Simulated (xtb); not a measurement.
xtb input (GFN2-xTB):

```bash
xtb mol.xyz --gfn 2 --ohess tight --chrg 0 --uhf 0
```
mol.xyz:
```
10

C     -0.07584123    -0.12677974     1.18714984
N     -0.04385670     0.74309766    -0.01024411
C     -0.07777266    -0.08815034    -1.24198179
H      0.78521147    -0.82966157     1.20973914
H      0.02512117     0.58993128     2.10013621
H     -0.98948933    -0.66761690     1.24714581
H      0.79863470     1.30289444    -0.01075999
H      0.73884654    -0.79319284    -1.22755173
H     -0.02412484     0.52133529    -2.04451544
H     -1.03472256    -0.60546733    -1.27600738
```

Output:

```
-----------------------------------------------------------
     |                   =====================                   |
     |                           x T B                           |
     |                   =====================                   |
     |                         S. Grimme                         |
     |          Mulliken Center for Theoretical Chemistry        |
     |                    University of Bonn                     |
      -----------------------------------------------------------

   xtb is free software: you can redistribute it and/or modify it under
   the terms of the GNU Lesser General Public License as published by
   the Free Software Foundation, either version 3 of the License, or
   (at your option) any later version.

   xtb is distributed in the hope that it will be useful,
   but WITHOUT ANY WARRANTY; without even the implied warranty of
   MERCHANTABILITY or FITNESS FOR A PARTICULAR PURPOSE.  See the
   GNU Lesser General Public License for more details.

   Cite this work as:
   * C. Bannwarth, E. Caldeweyher, S. Ehlert, A. Hansen, P. Pracht,
     J. Seibert, S. Spicher, S. Grimme, WIREs Comput. Mol. Sci., 2020, 11,
     e01493. DOI: 10.1002/wcms.1493

   for GFN2-xTB:
   * C. Bannwarth, S. Ehlert and S. Grimme., J. Chem. Theory Comput., 2019,
     15, 1652-1671. DOI: 10.1021/acs.jctc.8b01176
   for GFN1-xTB:
   * S. Grimme, C. Bannwarth, P. Shushkov, J. Chem. Theory Comput., 2017,
     13, 1989-2009. DOI: 10.1021/acs.jctc.7b00118
   for GFN0-xTB:
   * P. Pracht, E. Caldeweyher, S. Ehlert, S. Grimme, ChemRxiv, 2019, preprint.
     DOI: 10.26434/chemrxiv.8326202.v1
   for GFN-FF:
   * S. Spicher and S. Grimme, Angew. Chem. Int. Ed., 2020, 59, 15665-15673.
     DOI: 10.1002/anie.202004239

   for ALPB and GBSA implicit solvation:
   * S. Ehlert, M. Stahn, S. Spicher, S. Grimme, J. Chem. Theory Comput.,
     2021, 17, 4250-4261. DOI: 10.1021/acs.jctc.1c00471

   for ddCOSMO and CPCM-X implicit solvation:
   * M. Stahn, S. Ehlert, S. Grimme, J. Phys. Chem. A,
     2023, XX, XXXX-XXXX. DOI: 10.1021/acs.jpca.3c04382

   for DFT-D4:
   * E. Caldeweyher, C. Bannwarth and S. Grimme, J. Chem. Phys., 2017,
     147, 034112. DOI: 10.1063/1.4993215
   * E. Caldeweyher, S. Ehlert, A. Hansen, H. Neugebauer, S. Spicher,
     C. Bannwarth and S. Grimme, J. Chem. Phys., 2019, 150, 154122.
     DOI: 10.1063/1.5090222
   * E. Caldeweyher, J.-M. Mewes, S. Ehlert and S. Grimme, Phys. Chem. Chem. Phys.
     2020, 22, 8499-8512. DOI: 10.1039/D0CP00502A

   for sTDA-xTB:
   * S. Grimme and C. Bannwarth, J. Chem. Phys., 2016, 145, 054103.
     DOI: 10.1063/1.4959605

   in the mass-spec context:
   * V. Asgeirsson, C. Bauer and S. Grimme, Chem. Sci., 2017, 8, 4879.
[...]
     2   7 N        3   6 C                                       1.4478909 (max)
     1   6 C        4   1 H                                       1.1015851
     1   6 C        5   1 H                                       1.0884692
Molecule has the following symmetry elements: (sigma)
It seems to be the Cs point group
     1   6 C        6   1 H                                       1.0903806
     2   7 N        7   1 H                                       1.0162452 (min)
     3   6 C        8   1 H                                       1.1015630
     3   6 C        9   1 H                                       1.0884056
     3   6 C       10   1 H                                       1.0905370

 * 3 distinct bonds (by element types)

   Z      Z             #   av. dist./Å        max./Å        min./Å
   1 H    6 C           6     1.0934901     1.1015851     1.0884056
   1 H    7 N           1     1.0162452     1.0162452     1.0162452
   6 C    7 N           2     1.4478753     1.4478909     1.4478597

           -------------------------------------------------
          |               Frequency Printout                |
           -------------------------------------------------
 projected vibrational frequencies (cm⁻¹)
eigval :       -0.00    -0.00     0.00     0.00     0.00     0.00
eigval :      223.08   258.96   395.23   822.91   972.26  1014.60
eigval :     1068.28  1172.64  1176.87  1234.27  1395.94  1420.71
eigval :     1422.26  1485.72  1492.13  1498.13  1502.97  2841.84
eigval :     2850.51  2999.42  3003.30  3023.29  3024.24  3351.66
 reduced masses (amu)
   1:  9.18   2: 10.12   3:  9.17   4: 10.23   5:  7.59   6:  9.10   7:  1.28   8:  3.41
   9:  7.91  10:  3.02  11:  8.43  12:  2.76  13:  3.08  14:  5.53  15: 11.17  16:  6.29
  17:  3.47  18:  2.58  19:  2.84  20:  1.49  21:  1.53  22:  1.58  23:  1.51  24:  1.72
  25:  1.69  26:  1.72  27:  1.63  28:  1.65  29:  1.70  30:  1.83
 IR intensities (km·mol⁻¹)
   1:  0.16   2:  0.11   3:  0.61   4:  0.63   5:  1.85   6:  1.72   7:  0.16   8:  2.42
   9:  4.69  10: 96.03  11:  9.27  12: 13.40  13:  1.54  14: 20.93  15: 13.46  16:  0.40
  17:  3.34  18: 12.97  19:  1.12  20:  2.02  21:  5.05  22:  5.66  23:  2.54  24: 24.59
  25:185.24  26:  5.07  27: 61.79  28: 59.36  29: 23.75  30: 18.59
 Raman intensities (Ä⁴*amu⁻¹)
   1:  0.00   2:  0.00   3:  0.00   4:  0.00   5:  0.00   6:  0.00   7:  0.00   8:  0.00
   9:  0.00  10:  0.00  11:  0.00  12:  0.00  13:  0.00  14:  0.00  15:  0.00  16:  0.00
  17:  0.00  18:  0.00  19:  0.00  20:  0.00  21:  0.00  22:  0.00  23:  0.00  24:  0.00
  25:  0.00  26:  0.00  27:  0.00  28:  0.00  29:  0.00  30:  0.00
 output can be read by thermo (or use thermo option).
 writing <g98.out> molden fake output.
 recommended (thermochemical) frequency scaling factor: 1.0
           -------------------------------------------------
          |             Thermodynamic Functions             |
           -------------------------------------------------

cs  symmetry found (for desy threshold:  0.10E+00) used in thermo

          ...................................................
          :                      SETUP                      :
          :.................................................:
          :  # frequencies                          24      :
          :  # imaginary freq.                       0      :
          :  linear?                             false      :
          :  only rotor calc.                    false      :
          :  symmetry                               cs      :
          :  rotational number                       1      :
          :  scaling factor                  1.0000000      :
          :  rotor cutoff                   50.0000000 cm⁻¹ :
          :  imag. cutoff                  -20.0000000 cm⁻¹ :
          :.................................................:

    mode    ω/cm⁻¹     T·S(HO)/kcal·mol⁻¹    T·S(FR)/kcal·mol⁻¹   T·S(vib)
   ------------------------------------------------------------------------
       1    223.08    -0.57660 ( 99.75%)    -0.61299 (  0.25%)    -0.57669
       2    258.96    -0.49754 ( 99.86%)    -0.56888 (  0.14%)    -0.49764
   ------------------------------------------------------------------------

   temp. (K)  partition function   enthalpy   heat capacity  entropy
                                   cal/mol     cal/K/mol   cal/K/mol   J/K/mol
Note: The following floating-point exceptions are signalling: IEEE_UNDERFLOW_FLAG IEEE_DENORMAL
normal termination of xtb
 298.15  VIB   2.64                  993.111      7.961      5.264
         ROT  0.166E+05              888.752      2.981     22.289
         INT  0.438E+05             1881.863     10.942     27.553
         TR   0.293E+27             1481.254      4.968     37.326
         TOT                        3363.1170    15.9103    64.8798   271.4573

       T/K    H(0)-H(T)+PV         H(T)/Eh          T*S/Eh         G(T)/Eh
   ------------------------------------------------------------------------
    298.15    0.535947E-02    0.956916E-01    0.308265E-01    0.648651E-01
   ------------------------------------------------------------------------

         :::::::::::::::::::::::::::::::::::::::::::::::::::::
         ::                  THERMODYNAMIC                  ::
         :::::::::::::::::::::::::::::::::::::::::::::::::::::
         :: total free energy         -10.689377441738 Eh   ::
         ::.................................................::
         :: total energy              -10.754242585088 Eh   ::
         :: zero point energy           0.090332181631 Eh   ::
         :: G(RRHO) w/o ZPVE           -0.025467038281 Eh   ::
         :: G(RRHO) contrib.            0.064865143350 Eh   ::
         :::::::::::::::::::::::::::::::::::::::::::::::::::::

optimized geometry written to: xtbopt.xyz

           -------------------------------------------------
          | TOTAL ENERGY              -10.754242585088 Eh   |
          | TOTAL ENTHALPY            -10.658550935438 Eh   |
          | TOTAL FREE ENERGY         -10.689377441738 Eh   |
          | GRADIENT NORM               0.000154500127 Eh/α |
          | HOMO-LUMO GAP              11.211546310443 eV   |
           -------------------------------------------------

------------------------------------------------------------------------
------------------------------------------------------------------------
 total:
 SCF:
 ANC optimizer:
 analytical hessian:
```
